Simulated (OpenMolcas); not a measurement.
**One shape, several levels: doublet [H2O2]+**

Wanted: a comparison of 5 runs (UHF/STO-3G, UB3LYP/6-31G*, UB3LYP/def2-TZVPP, UBHLYP/def2-TZVPP, UM06-2X/def2-TZVPP) of doublet [H2O2]+. 

The results are computed with OpenMolcas 26.06.

**What is known from experiment.**

Hydrogen peroxide is a twisted chain in which a single O–O bond joins two hydroxyl groups turned out of a common plane. In the gas the O–O bond is 1.4518 ± 0.0006 Å long and the O–H bond 0.962 ± 0.001 Å, with an H–O–O angle of 100.0 ± 0.1° and a dihedral angle of 113.7 ± 0.2° [2]. These are equilibrium parameters, fitted to the rotational constants of HOOH, HOOD and DOOD after coupled-cluster corrections for vibration [2]. They can be compared directly with a computed minimum, though they are not wholly independent of theory.

The measured rotational constants describe the vibrating molecule. For the ground state of HOOH, A, B and C are 301730.35, 26168.41 and 25158.11 MHz, and for DOOD 165084.51, 23328.73 and 22018.50 MHz, all quoted from earlier work [2]. Vibrational averaging places them below the constants of the static equilibrium structure, so a calculation at the minimum should give larger ones.

The two hydroxyl groups can also tunnel through the trans barrier between mirror-image forms, which splits the ground state. In HOOD, studied by submillimetre and far-infrared spectroscopy in a flowing gas of mixed isotopologues at room temperature, the splitting is 173461.54 ± 0.02 MHz [2], or roughly 6 cm⁻¹. The fit includes interaction between the two sublevels and gives each its own constants: A, B and C are 212836.71, 24848.38 and 23397.99 MHz in the lower, and 212665.34, 24812.97 and 23447.92 MHz in the upper, with fit uncertainties below 0.1 MHz [2]. A static calculation has no such splitting; it appears only when the torsional motion is solved on the potential. It also depends strongly on isotope, and in HOOH is roughly twice as large.

The infrared bands belong to H₂O₂ in ices and are doubtful as frequencies of the free molecule. After electron-irradiated water ice had been warmed to 170 K and most of the water had sublimed, the residue showed the asymmetric bend at 1389 cm⁻¹, the symmetric bend at 1454 cm⁻¹ and their combination at 2848 cm⁻¹ [3]. In the crystalline water ice at 12 K the combination band lay at 2851 ± 2 cm⁻¹ and was about 45 cm⁻¹ wide [3]. Hydrogen bonding stiffens the bends, the asymmetric one most, and so puts them well above their gas-phase positions. H₂¹⁸O₂, formed at 10 K in an ice grown from acetylene, ¹⁸O₂ and hydrogen atoms, absorbed at 832 and 1384 cm⁻¹ in reflection–absorption spectra [1]; the lower band is probably the O–O stretch.

Sources

[1] "Formation of complex molecules in translucent clouds: Acetaldehyde, vinyl alcohol, ketene, and ethanol via nonenergetic processing of C2H2 ice" (2020, arXiv:2002.06971)
[2] "Accidental Interaction in the Torsional Spectrum of Singly Deuterated Hydrogen Peroxide HOOD" (2021, arXiv:2105.09186)
[3] "Formation of Hydrogen, Oxygen, and Hydrogen Peroxide in Electron Irradiated Crystalline Water Ice" (2005, arXiv:astro-ph/0511548)

The runs below aren't set against these values.

### 1 The structure to begin with

[H2O2]+ has 4 atoms, charge +1, and is taken as a doublet. SMILES of the parent species: `OO`. The shape is that of a PBE0-D4/def2-TZVP optimisation. That shape belongs to the parent species and isn't relaxed for this state.

Bond lengths: O1–O2 1.426 Å, O1–H3 0.965 Å, O2–H4 0.965 Å. Angles: O1–O2–H4 101.1°, O2–O1–H3 101.1°.

### 2 A single-point energy at UHF/STO-3G (run 1)

File calc.inp:

```
&gateway
 baslib = $CurrDir
 basisset
 O.STO-3G....
 O1 -0.486800 -0.581100 0.030600 angstrom
 O2 0.048300 0.728400 0.206900 angstrom
 End of Basis
 basisset
 H.STO-3G....
 H3 0.186400 -1.117000 0.467400 angstrom
 H4 0.252100 0.969800 -0.704900 angstrom
 End of Basis

&seward

&scf
 uhf
 charge = 1
 spin = 2
 thresholds = 1e-10 1e-07 1e-07 1e-05
 prorbitals = 1 1
```

The basis set STO-3G is read from a file made from the Basis Set Exchange's data (not shown).

The run is started by

```sh
$ export MOLCAS_MEM=1860
$ pymolcas calc.inp > calc.log
```

What it wrote:

```text
--- Start Module: gateway ---
[...]
--- Stop Module: gateway /rc=_RC_ALL_IS_WELL_ ---
--- Start Module: seward ---
[...]
      Basis functions           12
--- Stop Module: seward /rc=_RC_ALL_IS_WELL_ ---
--- Start Module: scf ---
[...]
       Convergence after  26 Iterations
[...]
::    Total SCF energy                               -148.4337152086
[...]
      Total spin, S                                     0.5008497446
[...]
      Total electronic charge=   17.000000
      Total            charge=    1.000000
[...]
      Dipole Moment (debye):
      Origin of the operator (angstrom)=   -0.1933    0.0649    0.1047
                   X=  1.7433E+00               Y= -5.8535E-01               Z= -9.4417E-01           Total=  2.0672E+00
      Center of Charge (angstrom)
[...]
--- Stop Module: scf /rc=_RC_ALL_IS_WELL_ ---
[...]
```

Run time: 2.4 s. Hardware: 1 thread of Intel Xeon Platinum 8259CL at 2.50GHz (Skylake/Cascade Lake), shared host; peak memory 0.37 GiB.

### 3 The energy at UB3LYP/6-31G(d) (spherical functions) (run 2)

File mol.input:

```
&GATEWAY
 BasLib = $CurrDir
 Coord
 4
 angstrom
 O       -0.486800      -0.581100       0.030600
 O        0.048300       0.728400       0.206900
 H        0.186400      -1.117000       0.467400
 H        0.252100       0.969800      -0.704900
 Basis = 6-31Gs
 Group = NoSym

&SEWARD
 GridInput
 Grid=UltraFine
 End of Grid

&SCF
 UHF
 Charge = 1
 Spin = 2
 KSDFT = B3LYP
 Thresholds = 1e-10 1e-07 1e-07 1e-05
 PrOrbitals = 1 1
```

The basis set 6-31G* is read from a file made from the Basis Set Exchange's data (not shown).

The run is started by

```sh
$ export MOLCAS_MEM=1860
$ pymolcas mol.input > mol.log
```

What it wrote:

```text
--- Start Module: gateway ---
[...]
--- Stop Module: gateway /rc=_RC_ALL_IS_WELL_ ---
--- Start Module: seward ---
[...]
      Basis functions           32
--- Stop Module: seward /rc=_RC_ALL_IS_WELL_ ---
--- Start Module: scf ---
[...]
       Convergence after  18 Iterations
[...]
::    Total KS-DFT energy                            -151.1166491885
[...]
      Total spin, S                                     0.5014495866
[...]
      Total electronic charge=   17.000000
      Total            charge=    1.000000
[...]
      Dipole Moment (debye):
      Origin of the operator (angstrom)=   -0.1933    0.0649    0.1047
                   X=  1.7521E+00               Y= -5.8832E-01               Z= -9.4892E-01           Total=  2.0776E+00
      Center of Charge (angstrom)
[...]
--- Stop Module: scf /rc=_RC_ALL_IS_WELL_ ---
[...]
```

It took 13 s on 1 thread of Intel Xeon Platinum 8259CL at 2.50GHz (Skylake/Cascade Lake), shared host; peak memory 0.37 GiB.

Runs 3 to 4 aren't shown in full; the table further down has their settings and results.

### 4 The energy at UM06-2X/def2-TZVPP (run 5)

File mol.input:

```
&GATEWAY
  BasLib = $CurrDir
  Coord
  4
  bohr
  O     -0.91991868    -1.09811985     0.05782562
  O      0.09127377     1.37647651     0.39098434
  H      0.35224495    -2.11082408     0.88325799
  H      0.47639996     1.83265640    -1.33206795
  Basis = def2-TZVPP
  Group = NoSym

&SEWARD
  GridInput
  Grid=UltraFine
  End of Grid

&SCF
  UHF
  Charge = 1
  Spin = 2
  KSDFT = M062X
  Thresholds = 1e-10 1e-07 1e-07 1e-05
  PrOrbitals = 1
```

The basis set def2-TZVPP is read from a file made from the Basis Set Exchange's data (not shown).

The run is started by

```sh
$ export MOLCAS_MEM=1860
$ pymolcas mol.input > mol.log
```

What it wrote:

```text
--- Start Module: gateway ---
[...]
--- Stop Module: gateway /rc=_RC_ALL_IS_WELL_ ---
--- Start Module: seward ---
[...]
      Basis functions           90
--- Stop Module: seward /rc=_RC_ALL_IS_WELL_ ---
[...]
--- Start Module: scf ---
[...]
       Convergence after  17 Iterations
[...]
::    Total KS-DFT energy                            -151.1221267376
[...]
      Total spin, S                                     0.5026527382
[...]
      Total electronic charge=   17.000000
      Total            charge=    1.000000
[...]
      Dipole Moment (debye):
      Origin of the operator (angstrom)=   -0.1933    0.0649    0.1047
                   X=  1.6694E+00               Y= -5.6057E-01               Z= -9.0415E-01           Total=  1.9796E+00
      Center of Charge (angstrom)
[...]
--- Stop Module: scf /rc=_RC_ALL_IS_WELL_ ---
[...]
```

Run time: 56 s. Hardware: 1 thread of Intel Xeon Platinum 8259CL at 2.50GHz (Skylake/Cascade Lake), shared host; peak memory 0.49 GiB.

### 5 All runs side by side

| run | level | integration grid | energy (Eh) | HOMO energy (eV) | LUMO energy (eV) | ⟨S²⟩ | wall time |
| --- | --- | --- | --- | --- | --- | --- | --- |
| 1 | UHF/STO-3G | – | -148.433715 | -20.30 | -7.91 | 0.752 | 2.4 s |
| 2 | UB3LYP/6-31G* (spherical functions) | UltraFine | -151.116649 | -18.72 | -15.15 | 0.753 | 13 s |
| 3 | UB3LYP/def2-TZVPP | UltraFine | -151.198119 | -18.78 | -15.20 | 0.754 | 43 s |
| 4 | UBHLYP/def2-TZVPP | UltraFine | -151.107365 | -20.42 | -13.37 | 0.759 | 41 s |
| 5 | UM06-2X/def2-TZVPP | UltraFine | -151.122127 | -20.67 | -13.65 | 0.755 | 56 s |

### 6 Summary of results

| quantity | value |
| --- | --- |
| run 5: total energy | -151.12213 Eh |
| run 5: HOMO energy (highest over α and β) | -20.67 eV |
| run 5: LUMO energy (lowest over α and β) | -13.65 eV |
| run 5: ⟨S²⟩ | 0.755 |

What this shows: Totals of different functionals can't be ranked against each other. In run 1 the basis is minimal, so the values are rough. All runs together took 2.6 min, the longest 56 s.
